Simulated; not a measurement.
## Data sheet: SrTiO₃ (DFT)

SrTiO3:
```cif
data_O3SrTi
_chemical_formula_sum 'Sr1 Ti1 O3'
_space_group_name_H-M_alt 'Pm-3m'
_space_group_IT_number 221
_space_group_name_Hall '-P 4 2 3'
_cell_length_a 3.85420
_cell_length_b 3.85420
_cell_length_c 3.85420
_cell_angle_alpha 90.000
_cell_angle_beta 90.000
_cell_angle_gamma 90.000
loop_
_atom_site_label
_atom_site_type_symbol
_atom_site_symmetry_multiplicity
_atom_site_Wyckoff_symbol
_atom_site_fract_x
_atom_site_fract_y
_atom_site_fract_z
_atom_site_occupancy
Sr1 Sr 1 a 0.00000 0.00000 0.00000 1
Ti1 Ti 1 b 0.50000 0.50000 0.50000 1
O1 O 3 c 0.00000 0.50000 0.50000 1
```

Space group Pm-3m (No. 221), cubic perovskite; conventional cell a = b = c = 3.8542 Å, α = β = γ = 90.00°.

Method: the unnamed program at the LDA level (PAW). Structure relaxed to zero pressure with the same functional. Other levels are named where they apply.

Cell and energy:

```yaml
volume_per_atom: 11.45 Å³
density: 5.32 g/cm³
Formation energy from the elements (no fitted shifts): -3.37 eV/atom
```

Electronic structure:

```yaml
band_gap: 1.85 eV (indirect)
valence_band_maximum: at R
conduction_band_minimum: at Γ
smallest_direct_gap_on_the_standard_path: 2.17 eV
Electron effective mass, band 1 of 3 at the edge: 5.6 along [100], 0.79 along [110], 0.62 along [111] (mₑ)
Electron effective mass, band 2 of 3 at the edge: 0.35 along [100], 0.58 along [110], 0.48 along [111] (mₑ)
Electron effective mass, band 3 of 3 at the edge: 0.35 along [100], 0.36 along [110], 0.48 along [111] (mₑ)
```

Mechanics:

```yaml
Bulk modulus (Birch–Murnaghan fit): 202 GPa
Pressure derivative B′: 4.4
Elastic constants (relaxed ions, GPa): C11 = 384, C12 = 111, C44 = 119
mechanical_stability: stable (all eigenvalues of C positive)
hill_bulk_and_shear_moduli: 202 and 126 GPa
Young's modulus: 312 GPa
Poisson's ratio: 0.24
debye_temperature_from_the_elastic_constants: 712 K
```

Dielectric response:

```yaml
Electronic dielectric constant ε∞ (DFPT): 6.30
Born charges (a third of the trace): Sr +2.56, Ti +7.32, O -3.29 e
```

Phonons:

```yaml
Highest zone-centre frequency (without LO–TO term): 556 cm⁻¹
zone_centre_stability: unstable, softest mode 30i cm⁻¹
dynamical_stability_on_the_path: unstable, down to 96i cm⁻¹
```

Measured values beside these (the calculation is for a static lattice, so differences also hold thermal and zero-point effects unless the basis says static lattice):

```tsv
quantity	measured	LDA	basis and source
gap (eV)	3.59	1.85 (no spin–orbit coupling)	indirect; static lattice; as given in Anna Miglio, Véronique Brousseau-Couture, Emile Godbout et al., npj Computational Materials (2020), arXiv:2011.12765
a (Å)	3.890	3.854	0 K or low temperature; 0 K; cubic phase extrapolated to 0 K; as given in D. I. Bilc, R. Orlando, R. Shaltaf et al., Physical Review B (2008), arXiv:0805.0753
ε∞	5.20	6.30	temperature not stated; as given in Aleksandr Pishtshev, Physica B Condensed Matter (2010), arXiv:1006.0353
C11 (GPa)	318	384	room temperature; 273 K; as given in Carl M Frostenson, Erik Jedvik Granhed, Vivekanand Shukla et al., Electronic Structure (2021), arXiv:2109.07393
C12 (GPa)	103	111	room temperature; 273 K; as given in Carl M Frostenson, Erik Jedvik Granhed, Vivekanand Shukla et al., Electronic Structure (2021), arXiv:2109.07393
C44 (GPa)	124	119	room temperature; 273 K; as given in Carl M Frostenson, Erik Jedvik Granhed, Vivekanand Shukla et al., Electronic Structure (2021), arXiv:2109.07393
```

The LDA relaxation kept the symmetry of its start. No spin polarisation was allowed. The references are the lowest solids computed at this level, not always the standard phases (solids in place of the gases). Scalar-relativistic: spin–orbit coupling is off unless named, which matters more the heavier the elements.

Potentials: the later of the program's two PAW sets.
